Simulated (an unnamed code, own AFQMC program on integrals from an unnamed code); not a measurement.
# BSiC (doublet): AFQMC on the coupled-cluster ladder at angle B1–C2–Si3 = 138.0°, cc-pVDZ, part 2 of 2

unnamed code, Gaussian basis, and an in-house AFQMC program on its integrals; all values are calculated; cc-pVDZ, frozen cores.

**13. CCSD(T) on ROHF**

Contents of in.yaml:

```yaml
crystal:
  periodic: [false, false, false]
  atoms:
    - {symbol: B, position_ang: [0.055256, 0.000000, -1.870827]}
    - {symbol: C, position_ang: [-0.435708, 0.000000, -0.591822]}
    - {symbol: Si, position_ang: [0.165060, 0.000000, 0.973232]}
basis:
  gaussian: {orbitals: cc-pVDZ}
magnetization: {spin_polarized: false, initial_magnetization: 1}
correlation: {method: ccsd_t, electrons: outside_noble_gas, hamiltonian_folder: ham}
```

Run with:

```sh
$ dft run in.yaml --threads 1 --pin off --events-out ev --progress --plain --max-ram 1382MiB
```

Log (excerpt; [...] marks lines left out):

```text
Functional definition: HF
  name "HF"
  cite "Fock, Z. Phys. 61, 126 (1930) doi:10.1007/BF01340294"
  parent pbe
[...]
451 factors; integrals over basis functions are off by at most 1.0e-3 eV
[...]
mean field -9559.79322430 eV, -351.3159211326 hartree, gradient 1.3e-6 eV, S^2 0.750000; 7 other end points of the search recorded, 0 dependent functions left out
[...]
determinant -9559.79322430 eV, -351.3159211326 hartree, with singles and doubles -9567.28362097 eV, -351.5911881327 hartree
determinant -9557.96779779 eV, -351.2488379457 hartree, with singles and doubles -9565.23477992 eV, -351.5158946132 hartree
determinant -9557.78812981 eV, -351.2422352690 hartree, with singles and doubles -9565.19971732 eV, -351.5146060862 hartree
7 core orbitals not correlated: weight in the atoms' cores, before any rotation towards them, 1.000 or more for the frozen orbitals, at most 0.000 for the correlated occupied ones
reference -9559.79322430 eV, -351.3159211326 hartree; 6, 5 occupied and 33, 34 virtual orbitals, 451 factors
second order -6.90959240 eV of doubles, -0.03087750 eV of singles
cycle   1  -7.49083931 eV  change   -4.4e-4 eV  update   2.2e-3
[...]
cycle   9  -7.49249523 eV  change    3.6e-7 eV  update   1.2e-5
perturbative correction -0.50502928 eV, -0.0185594839 hartree
Total energy: -9567.79074882 eV, -351.6098247377 hartree
```

Wall time 2.8 s (1 thread of Intel Xeon 6975P-C (Granite Rapids), shared host).

From the report: correlation -7.9975 eV; T1 0.032; largest double amplitude 0.07.

This run also writes the integrals to the folder ham.

**14. CCSDT(Q) on ROHF**

Edit in.yaml of step 13 so:

```diff
@@ -9,2 +9,2 @@
 magnetization: {spin_polarized: false, initial_magnetization: 1}
-correlation: {method: ccsd_t, electrons: outside_noble_gas, hamiltonian_folder: ham}
+correlation: {method: ccsdt_q, electrons: outside_noble_gas}
```

The command is unchanged.

Log (excerpt; [...] marks lines left out):

```text
Functional definition: HF
  name "HF"
  cite "Fock, Z. Phys. 61, 126 (1930) doi:10.1007/BF01340294"
  parent pbe
[...]
859 factors; integrals over basis functions are off by at most 1.2e-7 eV
[...]
mean field -9559.79327279 eV, -351.3159229146 hartree, gradient 1.4e-6 eV, S^2 0.750000; 7 other end points of the search recorded, 0 dependent functions left out
[...]
determinant -9559.79327279 eV, -351.3159229146 hartree, with singles and doubles -9567.28367675 eV, -351.5911901828 hartree
determinant -9557.96783930 eV, -351.2488394710 hartree, with singles and doubles -9565.23483306 eV, -351.5158965659 hartree
determinant -9557.78817332 eV, -351.2422368681 hartree, with singles and doubles -9565.19976822 eV, -351.5146079570 hartree
7 core orbitals not correlated: weight in the atoms' cores, before any rotation towards them, 1.000 or more for the frozen orbitals, at most 0.000 for the correlated occupied ones
reference -9559.79327279 eV, -351.3159229146 hartree; 6, 5 occupied and 33, 34 virtual orbitals, 859 factors
second order -6.90961104 eV of doubles, -0.03087760 eV of singles
cycle   1  -7.06828137 eV  change   -1.3e-1 eV  update   1.3e-1
[...]
cycle  24  -8.03288394 eV  change    2.5e-7 eV  update   7.8e-7
perturbative correction -0.04675319 eV, -0.0017181479 hartree
Total energy: -9567.87290992 eV, -351.6128441024 hartree
```

Run time: 28 s. Hardware: 1 thread of Intel Xeon 6975P-C (Granite Rapids), shared host; peak memory 0.51 GiB.

From the report: correlation -8.0796 eV; T1 0.035; largest double amplitude 0.09.

**15. Phaseless AFQMC, CISD trial on ROHF**

It reads the integrals that the CCSD(T) run on this determinant wrote.

Run with:

```sh
$ afqmc ham --method phaseless --trial cisd --walkers 60 --populations 1 --least-time 40 --time-step 0.005 --steps-per-block 50 --equilibration-blocks 28 --max-blocks 300 --target-error 0.0004 --factor-cut 1e-05 --start spin_pure --seed 3569 --release-times 0.24,0.51,0.99,1.62,2.4 --release-step 0.03 --release-every 4 --taylor-order 6
```

Log:

```text
orbitals 39  electrons 6 5  factors 302 of 451
reference energy -351.31592113 Eh
CCSD correlation -0.27534420 Eh in 17 cycles, weight of the determinant in the CISD state 0.8288
energy of the start -351.591265 Eh
 block  time / (1/Eh)  mean weight  energy / Eh
     1     0.250  1.0016  -351.586756
     2     0.500  0.9985  -351.594588
     3     0.750  0.9991  -351.593620
     4     1.000  1.0015  -351.601292
     5     1.250  1.0005  -351.609479
     6     1.500  0.9997  -351.650508
     7     1.750  1.0001  -351.607432
     8     2.000  1.0012  -351.608820
     9     2.250  0.9994  -351.603564
    10     2.500  1.0008  -351.605054
    17     4.250  0.9985  -351.601708
    25     6.250  0.9993  -351.605622
    33     8.250  0.9983  -351.617936
    41    10.250  1.0000  -351.599448
    49    12.250  0.9968  -351.612788
    57    14.250  1.0004  -351.609826
    65    16.250  0.9976  -351.609719
    73    18.250  0.9969  -351.604902
    81    20.250  0.9996  -351.612335
    89    22.250  0.9979  -351.623108
    97    24.250  1.0022  -351.597161
   105    26.250  0.9993  -351.643783
   113    28.250  1.0015  -351.618991
   121    30.250  0.9987  -351.610536
   129    32.250  1.0007  -351.626251
   137    34.250  0.9980  -351.607776
   145    36.250  0.9995  -351.606525
   153    38.250  1.0011  -351.613952
   161    40.250  0.9999  -351.619421
   169    42.250  0.9990  -351.612766
   177    44.250  1.0018  -351.601744
   185    46.250  1.0017  -351.599819
   193    48.250  1.0004  -351.614695
   201    50.250  1.0008  -351.608679
   209    52.250  1.0009  -351.614740
   217    54.250  1.0023  -351.634719
   225    56.250  1.0009  -351.605822
   233    58.250  0.9990  -351.612299
   241    60.250  1.0014  -351.605685
   249    62.250  0.9993  -351.611900
   257    64.250  0.9988  -351.597902
   265    66.250  1.0008  -351.607814
   273    68.250  1.0012  -351.616455
   281    70.250  1.0015  -351.615212
   289    72.250  1.0009  -351.625085
   297    74.250  1.0017  -351.612880
   305    76.250  1.0013  -351.610632
   313    78.250  0.9987  -351.598374
   321    80.250  1.0017  -351.594640
blocks merged  error / Eh  count
     1  0.000567  300
     2  0.000721  150
     4  0.000920  75
     8  0.001009  37
    16  0.001106  18
    32  0.001047  9
released: time / (1/Eh)  energy / Eh  error  mean overlap
  0.24  -351.610377  0.001095  1.0147
  0.51  -351.611839  0.001090  1.0166
  0.99  -351.612651  0.001112  1.0122
  1.62  -351.613264  0.001092  1.0027
  2.40  -351.612028  0.001371  1.0059
energy -351.611468 +/- 0.001106 Eh
```

Hardware: 1 thread of Intel Xeon 6975P-C (Granite Rapids), shared host.

Energy -9567.8355 ± 0.0301 eV. Caveats: constraint bias not in the error; error above the target.

**16. Phaseless AFQMC, single-determinant trial on ROHF**

It reads the integrals that the CCSD(T) run on this determinant wrote.

Run with:

```sh
$ afqmc ham --method phaseless --trial hf --walkers 120 --populations 1 --least-time 40 --time-step 0.005 --steps-per-block 20 --equilibration-blocks 112 --max-blocks 600 --target-error 0.0012000000000000001 --factor-cut 1e-05 --start spin_pure --seed 710 --taylor-order 6
```

Log:

```text
orbitals 39  electrons 6 5  factors 302 of 451
reference energy -351.31592113 Eh
CCSD correlation -0.27534420 Eh in 17 cycles, weight of the determinant in the CISD state 0.8288
energy of the start -351.315921 Eh
 block  time / (1/Eh)  mean weight  energy / Eh
     1     0.100  1.0012  -351.368426
     2     0.200  1.0013  -351.407949
     3     0.300  1.0011  -351.436007
     4     0.400  1.0022  -351.463024
     5     0.500  1.0025  -351.469044
     6     0.600  1.0007  -351.483054
     7     0.700  1.0006  -351.519006
     8     0.800  1.0016  -351.540258
     9     0.900  0.9999  -351.553376
    10     1.000  1.0013  -351.566214
    18     1.800  1.0001  -351.572047
    35     3.500  1.0006  -351.569699
    52     5.200  0.9995  -351.625311
    69     6.900  0.9997  -351.611795
    86     8.600  0.9994  -351.601807
   103    10.300  0.9998  -351.620706
   120    12.000  1.0002  -351.592319
   137    13.700  1.0010  -351.661479
   154    15.400  1.0024  -351.640593
   171    17.100  1.0005  -351.633137
   188    18.800  1.0004  -351.605620
   205    20.500  1.0010  -351.566461
   222    22.200  1.0003  -351.620847
   239    23.900  0.9990  -351.668914
   256    25.600  0.9997  -351.592485
   273    27.300  0.9979  -351.613531
   290    29.000  1.0013  -351.603996
   307    30.700  1.0008  -351.617669
   324    32.400  0.9995  -351.606530
   341    34.100  0.9983  -351.607625
   358    35.800  0.9987  -351.662668
   375    37.500  0.9987  -351.613431
   392    39.200  0.9999  -351.596023
   409    40.900  1.0018  -351.574891
   426    42.600  0.9987  -351.612100
   443    44.300  1.0007  -351.602171
   460    46.000  1.0000  -351.603206
   477    47.700  1.0004  -351.650380
   494    49.400  1.0004  -351.631461
   511    51.100  1.0008  -351.577059
   528    52.800  0.9995  -351.613208
   545    54.500  1.0019  -351.607913
   562    56.200  0.9991  -351.596875
   579    57.900  0.9991  -351.612497
   596    59.600  1.0008  -351.644665
   613    61.300  1.0031  -351.592967
   630    63.000  1.0009  -351.619225
   647    64.700  1.0008  -351.612214
   664    66.400  0.9997  -351.596306
   681    68.100  1.0005  -351.607341
   698    69.800  1.0000  -351.618266
blocks merged  error / Eh  count
     1  0.001009  600
     2  0.001352  300
     4  0.001758  150
     8  0.002240  75
    16  0.002670  37
    32  0.002641  18
    64  0.001520  9
energy -351.611804 +/- 0.002670 Eh
```

Energy -9567.8446 ± 0.0727 eV. Caveats: constraint bias not in the error; error above the target.

**17. Free-projection AFQMC, CISD trial on ROHF**

It reads the integrals that the CCSD(T) run on this determinant wrote.

Run with:

```sh
$ afqmc ham --method free --trial cisd --walkers 60 --time-step 0.03 --max-blocks 80 --target-error 0.0004 --factor-cut 1e-05 --seed 2892 --times 0,0.21,0.42,0.81,1.2,1.8,2.4,3 --taylor-order 8
```

Log:

```text
orbitals 39  electrons 6 5  factors 302 of 451
reference energy -351.31592113 Eh
CCSD correlation -0.27534420 Eh in 17 cycles, weight of the determinant in the CISD state 0.8288
repeat  energy at the last time / Eh  error
    10  -351.609994  0.002879
    20  -351.610834  0.001870
    30  -351.609835  0.001321
    40  -351.610081  0.001177
    50  -351.610466  0.001108
    60  -351.611097  0.001065
    70  -351.612035  0.001033
    80  -351.611427  0.000955
time / (1/Eh)  energy / Eh  error  mean overlap
  0.00  -351.590943  0.000246  1.2061
  0.21  -351.598443  0.000354  1.2008
  0.42  -351.602424  0.000421  1.2075
  0.81  -351.606334  0.000490  1.2143
  1.20  -351.608055  0.000518  1.2101
  1.80  -351.609830  0.000715  1.2379
  2.40  -351.609997  0.000842  1.2558
  3.00  -351.611427  0.000955  1.2629
energy -351.611427 +/- 0.000955 Eh
```

Energy -9567.8344 ± 0.0260 eV. Caveats: remainder of the start not in the error; error above the target.

**18. All levels side by side**

On the UHF determinant, counted from CCSDT(Q) (a yardstick, not exact):

| level | energy (eV) | from CCSDT(Q) (meV) | statistical error (meV) |
| --- | --- | --- | --- |
| HF | -9559.9190 | +7963.2 |  |
| MP2 | -9566.6680 | +1214.2 |  |
| CCSD | -9567.2901 | +592.1 |  |
| CCSD(T) | -9567.7759 | +106.3 |  |
| CCSDT(Q) | -9567.8822 | 0.0 |  |
| Phaseless AFQMC, single-determinant trial, step 0.005, 120 walkers | -9567.9346 | -52.4 | 76.9 |
| Free-projection AFQMC, CISD trial, step 0.03, 60 walkers | -9567.8197 | +62.5 | 22.8 |

On the ROHF determinant, counted from CCSDT(Q) (a yardstick, not exact):

| level | energy (eV) | from CCSDT(Q) (meV) | statistical error (meV) |
| --- | --- | --- | --- |
| HF | -9559.7932 | +8079.7 |  |
| MP2 | -9566.7337 | +1139.2 |  |
| CCSD | -9567.2857 | +587.2 |  |
| CCSD(T) | -9567.7907 | +82.2 |  |
| CCSDT(Q) | -9567.8729 | 0.0 |  |
| Phaseless AFQMC, CISD trial, step 0.005, 60 walkers | -9567.8355 | +37.5 | 30.1 |
| Phaseless AFQMC, single-determinant trial, step 0.005, 120 walkers | -9567.8446 | +28.3 | 72.7 |
| Free-projection AFQMC, CISD trial, step 0.03, 60 walkers | -9567.8344 | +38.6 | 26.0 |

The functionals' totals stand on their own zeros and serve differences with other points: PBE -9579.126 eV; r2SCAN -9583.756 eV; PBE0 -9579.867 eV; B3LYP -9586.115 eV; wB97M-V -9584.452 eV; B2PLYP -9580.370 eV.

**19. Results**

This closing draws on all 2 parts.

```
                                                       quantity             value
                                   CCSD(T) on UHF from CCSDT(Q)        +106.3 meV
 Phaseless AFQMC, single-determinant trial on UHF from CCSDT(Q)  -52.4 ± 76.9 meV
         Free-projection AFQMC, CISD trial on UHF from CCSDT(Q)  +62.5 ± 22.8 meV
                                  CCSD(T) on ROHF from CCSDT(Q)         +82.2 meV
              Phaseless AFQMC, CISD trial on ROHF from CCSDT(Q)  +37.5 ± 30.1 meV
Phaseless AFQMC, single-determinant trial on ROHF from CCSDT(Q)  +28.3 ± 72.7 meV
        Free-projection AFQMC, CISD trial on ROHF from CCSDT(Q)  +38.6 ± 26.0 meV
```

What this shows: Free projection has no constraint; at the last time it gives +62.5 ± 22.8 meV, and from a start that isn't spin pure other spins can mix in. On ROHF the phaseless walk with the CISD trial lies +37.5 meV from CCSDT(Q), within three error bars. Free projection has no constraint; at the last time it gives +38.6 ± 26.0 meV. Error bars are statistical and leave out the constraint, the time step and what remains of the start.
